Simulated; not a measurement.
# SiNH₂ (quartet): wB97M-V, B2PLYP, RPA-PBE over vertical spin and charge gaps and displaced geometries, cc-pVDZ

Aim: run SiNH₂ (quartet) with these functionals over vertical spin and charge gaps and displaced geometries, and hold them against the top wave-function level at the same points.

The runs use an electronic-structure code, Gaussian basis; cc-pVDZ, all electrons in the functionals, frozen cores in the correlation of double hybrids and RPA.

Plan: wB97M-V, B2PLYP, RPA-PBE, at charge 0, quartet; charge 0, doublet; charge 0, sextet; charge 1, triplet; charge 1, quintet; displaced geometry v1; displaced geometry v2.

20 further runs of the same task are left out: 2 for a known fault of the program, 6 that didn't finish, 12 set aside as unsound or not needed. Runs told in other sessions of the task aren't counted.

**1. The geometry**

The geometry is a PBE0/def2-TZVP stationary point (not a proven minimum).

4 atoms, charge 0, spin multiplicity 4.

Atoms are counted from 1 here; the program's logs count them from 0.

Bond lengths: Si1–N2 1.726 Å, N2–H3 1.004 Å, N2–H4 1.004 Å. Angles: Si1–N2–H3 121.8°, Si1–N2–H4 121.8°, H3–N2–H4 116.4°.

As a file:

```
Si    0.00000    0.00000    0.65117
N     0.00000    0.00000   -1.07484
H     0.00000   -0.85281   -1.60399
H     0.00000    0.85281   -1.60399
```

No dispersion term is added; wB97M-V holds VV10 nonlocal correlation.

The geometry shown and the zero of energy belong to the point charge 0, quartet. The yardstick, UCCSDT(Q), and other wave-function levels (R restricted, U unrestricted, valence and pair active spaces) come from earlier runs.

**2. wB97M-V, charge 0, quartet**

in.yaml

```yaml
crystal:
  periodic: [false, false, false]
  atoms:
    - {symbol: Si, position_ang: [0.000000, 0.000000, 0.651167]}
    - {symbol: N, position_ang: [0.000000, 0.000000, -1.074836]}
    - {symbol: H, position_ang: [0.000000, -0.852806, -1.603987]}
    - {symbol: H, position_ang: [0.000000, 0.852806, -1.603987]}
basis:
  gaussian: {orbitals: cc-pVDZ}
magnetization: {spin_polarized: true, initial_magnetization: 3}
hamiltonian: {xc: {name: wB97M-V}}
output: {orbitals: {seedname: orbitals}}
```

The run is started by

```
> dft run in.yaml --threads 1 --pin off --events-out ev --progress --plain --max-ram 2393MiB
```

The log of the run, shortened:

```text
Functional definition: wB97M-V
  name "wB97M-V"
  cite "Mardirossian & Head-Gordon, J. Chem. Phys. 144, 214110 (2016) doi:10.1063/1.4952647"
  cite "Becke, J. Chem. Phys. 107, 8554 (1997) doi:10.1063/1.475007"
  cite "Vydrov & Van Voorhis, J. Chem. Phys. 133, 244103 (2010) doi:10.1063/1.3521275"
  # Of w^i u^j: cxij and so on, Table III.
[...]
  gx(w, u) = 1 - cx + cx01*u + cx10*w
  gss(w, u) = css00 + css04*u^4 + css10*w + css20*w^2 + css43*w^4*u^3
  gos(w, u) = cos00 + cos10*w + (cos20 + cos21*u)*w^2 + (cos60 + cos61*u)*w^6
[...]
      + integral(e_c_pw_mod_opposite_spin*gos(b97_w_opposite, b97_u_opposite)) + vv10(b, c)
407 factors; integrals over basis functions are off by at most 1.4e-3 eV
133 factors; integrals over basis functions are off by at most 8.9e-6 eV
[...]
mean field -9393.84241665 eV, -345.2173414368 hartree, gradient 2.6e-5 eV, S^2 3.751050; 1 other end points of the search recorded, 0 dependent functions left out
reference -9393.84244525 eV, -345.2173424879 hartree; 13, 10 occupied and 29, 32 virtual orbitals, 407 factors
Total energy: -9393.84244525 eV, -345.2173424879 hartree
```

Run time: 4.4 s. Hardware: 1 thread of Arm Neoverse V2, shared host.

From the report: ⟨S²⟩ of the determinant 3.751 (pure quartet: 3.75).

**3. wB97M-V, charge 0, doublet**

in.yaml: that of step 2 with these lines changed.

```diff
@@ -9,3 +9,3 @@
   gaussian: {orbitals: cc-pVDZ}
-magnetization: {spin_polarized: true, initial_magnetization: 3}
+magnetization: {spin_polarized: true, initial_magnetization: 1}
 hamiltonian: {xc: {name: wB97M-V}}
```

Launched as before.

The log of the run, shortened:

```text
Functional definition: wB97M-V
  name "wB97M-V"
  cite "Mardirossian & Head-Gordon, J. Chem. Phys. 144, 214110 (2016) doi:10.1063/1.4952647"
  cite "Becke, J. Chem. Phys. 107, 8554 (1997) doi:10.1063/1.475007"
  cite "Vydrov & Van Voorhis, J. Chem. Phys. 133, 244103 (2010) doi:10.1063/1.3521275"
  # Of w^i u^j: cxij and so on, Table III.
[...]
  gx(w, u) = 1 - cx + cx01*u + cx10*w
  gss(w, u) = css00 + css04*u^4 + css10*w + css20*w^2 + css43*w^4*u^3
  gos(w, u) = cos00 + cos10*w + (cos20 + cos21*u)*w^2 + (cos60 + cos61*u)*w^6
[...]
      + integral(e_c_pw_mod_opposite_spin*gos(b97_w_opposite, b97_u_opposite)) + vv10(b, c)
407 factors; integrals over basis functions are off by at most 1.4e-3 eV
133 factors; integrals over basis functions are off by at most 8.9e-6 eV
[...]
mean field -9397.72228177 eV, -345.3599238500 hartree, gradient 3.9e-5 eV, S^2 0.752213; 1 other end points of the search recorded, 0 dependent functions left out
reference -9397.72231085 eV, -345.3599249187 hartree; 12, 11 occupied and 30, 31 virtual orbitals, 407 factors
Total energy: -9397.72231085 eV, -345.3599249187 hartree
```

Wall time 4.5 s (1 thread of Arm Neoverse V2, shared host).

From the report: ⟨S²⟩ of the determinant 0.752 (pure doublet: 0.75).

From charge 0, quartet: -374.4 kJ/mol.

**4. wB97M-V, charge 0, sextet**

in.yaml: that of step 3 with these lines changed.

```diff
@@ -9,3 +9,3 @@
   gaussian: {orbitals: cc-pVDZ}
-magnetization: {spin_polarized: true, initial_magnetization: 1}
+magnetization: {spin_polarized: true, initial_magnetization: 5}
 hamiltonian: {xc: {name: wB97M-V}}
```

Launched as before.

The log of the run, shortened:

```text
Functional definition: wB97M-V
  name "wB97M-V"
  cite "Mardirossian & Head-Gordon, J. Chem. Phys. 144, 214110 (2016) doi:10.1063/1.4952647"
  cite "Becke, J. Chem. Phys. 107, 8554 (1997) doi:10.1063/1.475007"
  cite "Vydrov & Van Voorhis, J. Chem. Phys. 133, 244103 (2010) doi:10.1063/1.3521275"
  # Of w^i u^j: cxij and so on, Table III.
[...]
  gx(w, u) = 1 - cx + cx01*u + cx10*w
  gss(w, u) = css00 + css04*u^4 + css10*w + css20*w^2 + css43*w^4*u^3
  gos(w, u) = cos00 + cos10*w + (cos20 + cos21*u)*w^2 + (cos60 + cos61*u)*w^6
[...]
      + integral(e_c_pw_mod_opposite_spin*gos(b97_w_opposite, b97_u_opposite)) + vv10(b, c)
407 factors; integrals over basis functions are off by at most 1.4e-3 eV
133 factors; integrals over basis functions are off by at most 8.9e-6 eV
[...]
mean field -9387.28649460 eV, -344.9764157451 hartree, gradient 4.9e-5 eV, S^2 8.751800; 0 other end points of the search recorded, 0 dependent functions left out
reference -9387.28652193 eV, -344.9764167497 hartree; 14, 9 occupied and 28, 33 virtual orbitals, 407 factors
Total energy: -9387.28652193 eV, -344.9764167497 hartree
```

It took 4.4 s on 1 thread of Arm Neoverse V2, shared host.

From the report: ⟨S²⟩ of the determinant 8.752 (pure sextet: 8.75).

From charge 0, quartet: +632.6 kJ/mol.

**5. wB97M-V, charge 1, triplet**

in.yaml: that of step 4 with these lines changed.

```diff
@@ -9,4 +9,5 @@
   gaussian: {orbitals: cc-pVDZ}
-magnetization: {spin_polarized: true, initial_magnetization: 5}
+total_charge: 1
+magnetization: {spin_polarized: true, initial_magnetization: 2}
 hamiltonian: {xc: {name: wB97M-V}}
-output: {orbitals: {seedname: orbitals}}
+output: {forces: true, orbitals: {seedname: orbitals}}
```

The command is unchanged.

The log of the run, shortened:

```text
Functional definition: wB97M-V
  name "wB97M-V"
  cite "Mardirossian & Head-Gordon, J. Chem. Phys. 144, 214110 (2016) doi:10.1063/1.4952647"
  cite "Becke, J. Chem. Phys. 107, 8554 (1997) doi:10.1063/1.475007"
  cite "Vydrov & Van Voorhis, J. Chem. Phys. 133, 244103 (2010) doi:10.1063/1.3521275"
  # Of w^i u^j: cxij and so on, Table III.
[...]
  gx(w, u) = 1 - cx + cx01*u + cx10*w
  gss(w, u) = css00 + css04*u^4 + css10*w + css20*w^2 + css43*w^4*u^3
  gos(w, u) = cos00 + cos10*w + (cos20 + cos21*u)*w^2 + (cos60 + cos61*u)*w^6
[...]
      + integral(e_c_pw_mod_opposite_spin*gos(b97_w_opposite, b97_u_opposite)) + vv10(b, c)
407 factors; integrals over basis functions are off by at most 1.4e-3 eV
133 factors; integrals over basis functions are off by at most 8.9e-6 eV
[...]
mean field -9387.36504857 eV, -344.9793025503 hartree, gradient 2.3e-5 eV, S^2 2.006823; 2 other end points of the search recorded, 0 dependent functions left out
[...]
reference -9387.36507810 eV, -344.9793036355 hartree; 12, 10 occupied and 30, 32 virtual orbitals, 407 factors
Total energy: -9387.36507810 eV, -344.9793036355 hartree
Atom 0 at     0.000000     0.000000     0.651167 Å, force     0.000000    -0.000000    -1.581883 eV/Å
Atom 1 at     0.000000     0.000000    -1.074836 Å, force     0.000000    -0.000000     2.273101 eV/Å
Atom 2 at     0.000000    -0.852806    -1.603987 Å, force     0.000000    -0.848995    -0.345609 eV/Å
Atom 3 at     0.000000     0.852806    -1.603987 Å, force    -0.000000     0.848995    -0.345609 eV/Å
Dipole moment:     0.000000    -0.000000     0.134980 e Å
```

Wall time 5.5 s (1 thread of Arm Neoverse V2, shared host).

From the report: ⟨S²⟩ of the determinant 2.007 (pure triplet: 2.00).

From charge 0, quartet: +625.0 kJ/mol.

**6. wB97M-V, charge 1, quintet**

in.yaml: that of step 5 with these lines changed.

```diff
@@ -10,4 +10,4 @@
 total_charge: 1
-magnetization: {spin_polarized: true, initial_magnetization: 2}
+magnetization: {spin_polarized: true, initial_magnetization: 4}
 hamiltonian: {xc: {name: wB97M-V}}
-output: {forces: true, orbitals: {seedname: orbitals}}
+output: {orbitals: {seedname: orbitals}}
```

Same command.

The log of the run, shortened:

```text
Functional definition: wB97M-V
  name "wB97M-V"
  cite "Mardirossian & Head-Gordon, J. Chem. Phys. 144, 214110 (2016) doi:10.1063/1.4952647"
  cite "Becke, J. Chem. Phys. 107, 8554 (1997) doi:10.1063/1.475007"
  cite "Vydrov & Van Voorhis, J. Chem. Phys. 133, 244103 (2010) doi:10.1063/1.3521275"
  # Of w^i u^j: cxij and so on, Table III.
[...]
  gx(w, u) = 1 - cx + cx01*u + cx10*w
  gss(w, u) = css00 + css04*u^4 + css10*w + css20*w^2 + css43*w^4*u^3
  gos(w, u) = cos00 + cos10*w + (cos20 + cos21*u)*w^2 + (cos60 + cos61*u)*w^6
[...]
      + integral(e_c_pw_mod_opposite_spin*gos(b97_w_opposite, b97_u_opposite)) + vv10(b, c)
407 factors; integrals over basis functions are off by at most 1.4e-3 eV
133 factors; integrals over basis functions are off by at most 8.9e-6 eV
[...]
mean field -9383.45536451 eV, -344.8356243113 hartree, gradient 4.0e-5 eV, S^2 6.002725; 0 other end points of the search recorded, 0 dependent functions left out
reference -9383.45539334 eV, -344.8356253707 hartree; 13, 9 occupied and 29, 33 virtual orbitals, 407 factors
Total energy: -9383.45539334 eV, -344.8356253707 hartree
```

Wall time 3.6 s (1 thread of Arm Neoverse V2, shared host).

From the report: ⟨S²⟩ of the determinant 6.003 (pure quintet: 6.00).

From charge 0, quartet: +1002.2 kJ/mol.

**7. wB97M-V, displaced geometry v1**

in.yaml

```yaml
crystal:
  periodic: [false, false, false]
  atoms:
    - {symbol: Si, position_ang: [0.000459, 0.004589, 0.656485]}
    - {symbol: N, position_ang: [-0.000374, -0.011554, -1.080671]}
    - {symbol: H, position_ang: [0.047590, -0.805050, -1.652435]}
    - {symbol: H, position_ang: [-0.055187, 0.837748, -1.622633]}
basis:
  gaussian: {orbitals: cc-pVDZ}
magnetization: {spin_polarized: true, initial_magnetization: 3}
hamiltonian: {xc: {name: wB97M-V}}
output: {forces: true, orbitals: {seedname: orbitals}}
```

Launched as before.

The log of the run, shortened:

```text
Functional definition: wB97M-V
  name "wB97M-V"
  cite "Mardirossian & Head-Gordon, J. Chem. Phys. 144, 214110 (2016) doi:10.1063/1.4952647"
  cite "Becke, J. Chem. Phys. 107, 8554 (1997) doi:10.1063/1.475007"
  cite "Vydrov & Van Voorhis, J. Chem. Phys. 133, 244103 (2010) doi:10.1063/1.3521275"
  # Of w^i u^j: cxij and so on, Table III.
[...]
  gx(w, u) = 1 - cx + cx01*u + cx10*w
  gss(w, u) = css00 + css04*u^4 + css10*w + css20*w^2 + css43*w^4*u^3
  gos(w, u) = cos00 + cos10*w + (cos20 + cos21*u)*w^2 + (cos60 + cos61*u)*w^6
[...]
      + integral(e_c_pw_mod_opposite_spin*gos(b97_w_opposite, b97_u_opposite)) + vv10(b, c)
406 factors; integrals over basis functions are off by at most 1.4e-3 eV
133 factors; integrals over basis functions are off by at most 9.0e-6 eV
[...]
mean field -9393.80817361 eV, -345.2160830284 hartree, gradient 8.0e-6 eV, S^2 3.751043; 2 other end points of the search recorded, 0 dependent functions left out
[...]
reference -9393.80820217 eV, -345.2160840777 hartree; 13, 10 occupied and 29, 32 virtual orbitals, 406 factors
Total energy: -9393.80820217 eV, -345.2160840777 hartree
Atom 0 at     0.000459     0.004589     0.656485 Å, force     0.003808    -0.075926     0.397209 eV/Å
Atom 1 at    -0.000374    -0.011554    -1.080671 Å, force    -0.081177     1.402640     0.085203 eV/Å
Atom 2 at     0.047590    -0.805050    -1.652435 Å, force     0.098243    -1.637330    -0.632598 eV/Å
Atom 3 at    -0.055187     0.837748    -1.622633 Å, force    -0.020874     0.310616     0.150185 eV/Å
Dipole moment:    -0.001423     0.012055    -0.259159 e Å
```

Run time: 8 s. Hardware: 1 thread of Arm Neoverse V2, shared host.

From the report: ⟨S²⟩ of the determinant 3.751 (pure quartet: 3.75).

From charge 0, quartet: +3.3 kJ/mol.

**8. wB97M-V, displaced geometry v2**

in.yaml

```yaml
crystal:
  periodic: [false, false, false]
  atoms:
    - {symbol: Si, position_ang: [0.054491, -0.000297, 0.646913]}
    - {symbol: N, position_ang: [-0.110383, 0.008077, -1.067496]}
    - {symbol: H, position_ang: [-0.033763, -0.877153, -1.604827]}
    - {symbol: H, position_ang: [0.049346, 0.773189, -1.586613]}
basis:
  gaussian: {orbitals: cc-pVDZ}
magnetization: {spin_polarized: true, initial_magnetization: 3}
hamiltonian: {xc: {name: wB97M-V}}
output: {forces: true, orbitals: {seedname: orbitals}}
```

Launched as before.

The log of the run, shortened:

```text
Functional definition: wB97M-V
  name "wB97M-V"
  cite "Mardirossian & Head-Gordon, J. Chem. Phys. 144, 214110 (2016) doi:10.1063/1.4952647"
  cite "Becke, J. Chem. Phys. 107, 8554 (1997) doi:10.1063/1.475007"
  cite "Vydrov & Van Voorhis, J. Chem. Phys. 133, 244103 (2010) doi:10.1063/1.3521275"
  # Of w^i u^j: cxij and so on, Table III.
[...]
  gx(w, u) = 1 - cx + cx01*u + cx10*w
  gss(w, u) = css00 + css04*u^4 + css10*w + css20*w^2 + css43*w^4*u^3
  gos(w, u) = cos00 + cos10*w + (cos20 + cos21*u)*w^2 + (cos60 + cos61*u)*w^6
[...]
      + integral(e_c_pw_mod_opposite_spin*gos(b97_w_opposite, b97_u_opposite)) + vv10(b, c)
406 factors; integrals over basis functions are off by at most 1.3e-3 eV
133 factors; integrals over basis functions are off by at most 8.8e-6 eV
[...]
mean field -9393.71849926 eV, -345.2127875567 hartree, gradient 1.7e-5 eV, S^2 3.751643; 2 other end points of the search recorded, 0 dependent functions left out
[...]
reference -9393.71852749 eV, -345.2127885941 hartree; 13, 10 occupied and 29, 32 virtual orbitals, 406 factors
Total energy: -9393.71852749 eV, -345.2127885941 hartree
Atom 0 at     0.054491    -0.000297     0.646913 Å, force     0.260344     0.012951     1.165893 eV/Å
Atom 1 at    -0.110383     0.008077    -1.067496 Å, force    -1.352071    -4.528484     0.462764 eV/Å
Atom 2 at    -0.033763    -0.877153    -1.604827 Å, force     0.109282     0.849914     0.655319 eV/Å
Atom 3 at     0.049346     0.773189    -1.586613 Å, force     0.982444     3.665619    -2.283976 eV/Å
Dipole moment:     0.041137    -0.025391    -0.287383 e Å
```

It took 6.5 s on 1 thread of Arm Neoverse V2, shared host.

From the report: ⟨S²⟩ of the determinant 3.752 (pure quartet: 3.75).

From charge 0, quartet: +12.0 kJ/mol.

**9. B2PLYP, charge 0, quartet**

in.yaml

```yaml
crystal:
  periodic: [false, false, false]
  atoms:
    - {symbol: Si, position_ang: [0.000000, 0.000000, 0.651167]}
    - {symbol: N, position_ang: [0.000000, 0.000000, -1.074836]}
    - {symbol: H, position_ang: [0.000000, -0.852806, -1.603987]}
    - {symbol: H, position_ang: [0.000000, 0.852806, -1.603987]}
basis:
  gaussian: {orbitals: cc-pVDZ}
magnetization: {spin_polarized: true, initial_magnetization: 3}
hamiltonian: {xc: {name: B2PLYP}}
correlation: {electrons: outside_noble_gas}
```

Launched as before.

The log of the run, shortened:

```text
Functional definition: B2PLYP
  name "B2PLYP"
  cite "Grimme, J. Chem. Phys. 124, 034108 (2006) doi:10.1063/1.2148954"
  cite "Becke, Phys. Rev. A 38, 3098 (1988) doi:10.1103/PhysRevA.38.3098"
  cite "Lee, Yang & Parr, Phys. Rev. B 37, 785 (1988) doi:10.1103/PhysRevB.37.785"
[...]
407 factors; integrals over basis functions are off by at most 1.4e-3 eV
[...]
mean field -9388.38197780 eV, -345.0166740102 hartree, gradient 5.4e-6 eV, S^2 3.753096; 4 other end points of the search recorded, 0 dependent functions left out
6 core orbitals not correlated: weight in the atoms' cores, before any rotation towards them, 1.000 or more for the frozen orbitals, at most 0.000 for the correlated occupied ones
reference -9388.38208681 eV, -345.0166780164 hartree; 7, 4 occupied and 29, 32 virtual orbitals, 407 factors
second order -7.15175405 eV of doubles, -0.00000000 eV of singles
Total energy: -9390.31306041 eV, -345.0876399871 hartree
```

Run time: 1.9 s. Hardware: 1 thread of Arm Neoverse V2, shared host.

From the report: ⟨S²⟩ of the determinant 3.753 (pure quartet: 3.75).

**10. B2PLYP, charge 0, doublet**

in.yaml: that of step 9 with these lines changed.

```diff
@@ -9,3 +9,3 @@
   gaussian: {orbitals: cc-pVDZ}
-magnetization: {spin_polarized: true, initial_magnetization: 3}
+magnetization: {spin_polarized: true, initial_magnetization: 1}
 hamiltonian: {xc: {name: B2PLYP}}
```

Launched as before.

The log of the run, shortened:

```text
Functional definition: B2PLYP
  name "B2PLYP"
  cite "Grimme, J. Chem. Phys. 124, 034108 (2006) doi:10.1063/1.2148954"
  cite "Becke, Phys. Rev. A 38, 3098 (1988) doi:10.1103/PhysRevA.38.3098"
  cite "Lee, Yang & Parr, Phys. Rev. B 37, 785 (1988) doi:10.1103/PhysRevB.37.785"
[...]
407 factors; integrals over basis functions are off by at most 1.4e-3 eV
[...]
mean field -9391.77339623 eV, -345.1413063387 hartree, gradient 5.2e-6 eV, S^2 0.759350; 2 other end points of the search recorded, 0 dependent functions left out
6 core orbitals not correlated: weight in the atoms' cores, before any rotation towards them, 1.000 or more for the frozen orbitals, at most 0.000 for the correlated occupied ones
reference -9391.77351131 eV, -345.1413105677 hartree; 6, 5 occupied and 30, 31 virtual orbitals, 407 factors
second order -8.08702664 eV of doubles, -0.00000000 eV of singles
Total energy: -9393.95700850 eV, -345.2215526095 hartree
```

It took 1.2 s on 1 thread of Arm Neoverse V2, shared host.

From the report: ⟨S²⟩ of the determinant 0.759 (pure doublet: 0.75).

From charge 0, quartet: -351.6 kJ/mol.

**11. B2PLYP, charge 0, sextet**

in.yaml: that of step 10 with these lines changed.

```diff
@@ -9,3 +9,3 @@
   gaussian: {orbitals: cc-pVDZ}
-magnetization: {spin_polarized: true, initial_magnetization: 1}
+magnetization: {spin_polarized: true, initial_magnetization: 5}
 hamiltonian: {xc: {name: B2PLYP}}
```

The command is unchanged.

The log of the run, shortened:

```text
Functional definition: B2PLYP
  name "B2PLYP"
  cite "Grimme, J. Chem. Phys. 124, 034108 (2006) doi:10.1063/1.2148954"
  cite "Becke, Phys. Rev. A 38, 3098 (1988) doi:10.1103/PhysRevA.38.3098"
  cite "Lee, Yang & Parr, Phys. Rev. B 37, 785 (1988) doi:10.1103/PhysRevB.37.785"
[...]
407 factors; integrals over basis functions are off by at most 1.4e-3 eV
[...]
mean field -9382.31302163 eV, -344.7936439849 hartree, gradient 2.2e-6 eV, S^2 8.753763; 0 other end points of the search recorded, 0 dependent functions left out
6 core orbitals not correlated: weight in the atoms' cores, before any rotation towards them, 1.000 or more for the frozen orbitals, at most 0.000 for the correlated occupied ones
reference -9382.31313969 eV, -344.7936483233 hartree; 8, 3 occupied and 28, 33 virtual orbitals, 407 factors
second order -5.95748475 eV of doubles, -0.00000000 eV of singles
Total energy: -9383.92166057 eV, -344.8527603754 hartree
```

Wall time 0.99 s (1 thread of Arm Neoverse V2, shared host).

From the report: ⟨S²⟩ of the determinant 8.754 (pure sextet: 8.75).

From charge 0, quartet: +616.7 kJ/mol.

**12. B2PLYP, charge 1, triplet**

in.yaml: that of step 11 with these lines changed.

```diff
@@ -9,3 +9,4 @@
   gaussian: {orbitals: cc-pVDZ}
-magnetization: {spin_polarized: true, initial_magnetization: 5}
+total_charge: 1
+magnetization: {spin_polarized: true, initial_magnetization: 2}
 hamiltonian: {xc: {name: B2PLYP}}
```

Launched as before.

The log of the run, shortened:

```text
Functional definition: B2PLYP
  name "B2PLYP"
  cite "Grimme, J. Chem. Phys. 124, 034108 (2006) doi:10.1063/1.2148954"
  cite "Becke, Phys. Rev. A 38, 3098 (1988) doi:10.1103/PhysRevA.38.3098"
  cite "Lee, Yang & Parr, Phys. Rev. B 37, 785 (1988) doi:10.1103/PhysRevB.37.785"
[...]
407 factors; integrals over basis functions are off by at most 1.4e-3 eV
[...]
mean field -9381.84096598 eV, -344.7762962596 hartree, gradient 1.8e-6 eV, S^2 2.010114; 8 other end points of the search recorded, 0 dependent functions left out
6 core orbitals not correlated: weight in the atoms' cores, before any rotation towards them, 1.000 or more for the frozen orbitals, at most 0.000 for the correlated occupied ones
reference -9381.84107737 eV, -344.7763003531 hartree; 6, 4 occupied and 30, 32 virtual orbitals, 407 factors
second order -7.37626745 eV of doubles, -0.00000000 eV of singles
Total energy: -9383.83266958 eV, -344.8494900169 hartree
```

Wall time 3.4 s (1 thread of Arm Neoverse V2, shared host).

From the report: ⟨S²⟩ of the determinant 2.010 (pure triplet: 2.00).

From charge 0, quartet: +625.3 kJ/mol.

**13. B2PLYP, charge 1, quintet**

in.yaml: that of step 12 with these lines changed.

```diff
@@ -10,3 +10,3 @@
 total_charge: 1
-magnetization: {spin_polarized: true, initial_magnetization: 2}
+magnetization: {spin_polarized: true, initial_magnetization: 4}
 hamiltonian: {xc: {name: B2PLYP}}
```

Same command.

The log of the run, shortened:

```text
Functional definition: B2PLYP
  name "B2PLYP"
  cite "Grimme, J. Chem. Phys. 124, 034108 (2006) doi:10.1063/1.2148954"
  cite "Becke, Phys. Rev. A 38, 3098 (1988) doi:10.1103/PhysRevA.38.3098"
  cite "Lee, Yang & Parr, Phys. Rev. B 37, 785 (1988) doi:10.1103/PhysRevB.37.785"
[...]
407 factors; integrals over basis functions are off by at most 1.4e-3 eV
[...]
mean field -9378.63939086 eV, -344.6586405438 hartree, gradient 8.8e-7 eV, S^2 6.004701; 0 other end points of the search recorded, 0 dependent functions left out
6 core orbitals not correlated: weight in the atoms' cores, before any rotation towards them, 1.000 or more for the frozen orbitals, at most 0.000 for the correlated occupied ones
reference -9378.63949953 eV, -344.6586445377 hartree; 7, 3 occupied and 29, 33 virtual orbitals, 407 factors
second order -5.31817134 eV of doubles, -0.00000000 eV of singles
Total energy: -9380.07540580 eV, -344.7114131195 hartree
```

Run time: 0.93 s. Hardware: 1 thread of Arm Neoverse V2, shared host.

From the report: ⟨S²⟩ of the determinant 6.005 (pure quintet: 6.00).

From charge 0, quartet: +987.8 kJ/mol.

[end of part 1 of 2]
